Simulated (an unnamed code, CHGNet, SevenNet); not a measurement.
# Tetradymite Bi2Te3, enthalpy of formation

Reference value: -0.163 ± 0.004 eV/atom (measured, 298 K, copied from a table, unchecked, no zero-point or thermal correction; as tabulated in Wang et al. (2021), doi:10.1038/s41598-021-94550-5).

Q: What do CHGNet 0.3.0, CHGNet-r²SCAN, SevenNet-0, LDA, PBE, PBEsol, PBE-D3(BJ), PBE-D4, rVV10, r²SCAN, HSE06, PBE0 give, and how far is each from the reference?

A: 
```json
[
 {"level (code)": "CHGNet 0.3.0 (CHGNet)", "value (eV/atom)": "-0.462", "difference (eV/atom)": "-0.299"},
 {"level (code)": "CHGNet-r²SCAN (CHGNet)", "value (eV/atom)": "-0.332", "difference (eV/atom)": "-0.169"},
 {"level (code)": "SevenNet-0 (SevenNet)", "value (eV/atom)": "-0.272", "difference (eV/atom)": "-0.109"},
 {"level (code)": "LDA (unnamed code)", "value (eV/atom)": "-0.216", "difference (eV/atom)": "-0.053"},
 {"level (code)": "PBE (unnamed code)", "value (eV/atom)": "-0.241", "difference (eV/atom)": "-0.078"},
 {"level (code)": "PBEsol (unnamed code)", "value (eV/atom)": "-0.225", "difference (eV/atom)": "-0.062"},
 {"level (code)": "PBE-D3(BJ) (unnamed code)", "value (eV/atom)": "-0.234", "difference (eV/atom)": "-0.071"},
 {"level (code)": "PBE-D4 (unnamed code)", "value (eV/atom)": "-0.235", "difference (eV/atom)": "-0.072"},
 {"level (code)": "rVV10 (unnamed code)", "value (eV/atom)": "-0.229", "difference (eV/atom)": "-0.066"},
 {"level (code)": "r²SCAN (unnamed code)", "value (eV/atom)": "-0.272", "difference (eV/atom)": "-0.109"},
 {"level (code)": "HSE06 (unnamed code)", "value (eV/atom)": "-0.257", "difference (eV/atom)": "-0.094"},
 {"level (code)": "PBE0 (unnamed code)", "value (eV/atom)": "-0.257", "difference (eV/atom)": "-0.094"}
]
```

Nearest, and alike: LDA (-0.053 eV/atom), PBEsol (-0.062 eV/atom). CHGNet 0.3.0 (-0.299 eV/atom) lies farthest from it. All 12 levels lie below the reference.

The measured value isn't corrected to a static lattice, so vibrations enter the comparison.  Density-functional levels without +SOC have no spin–orbit coupling, which shifts binding energies of heavy elements. CHGNet 0.3.0: the energies of CHGNet 0.3.0 hold corrections fitted to measured formation enthalpies. LDA, PBE, PBEsol, r²SCAN, HSE06, PBE0: the cell comes from a level without a dispersion term, which matters for the spacing of layers, chains or molecules. Each level is taken at its own relaxed cell. The unnamed code's density-functional and Hartree–Fock values are scalar-relativistic unless marked +SOC, with PAW data made under PBE.

Machine-learned potentials (CHGNet 0.3.0, CHGNet-r²SCAN, SevenNet-0) are trained on DFT data, which may include these solids.

Differences are worked out from the printed values.

The unnamed code is a quantum-chemistry and plane-wave program.
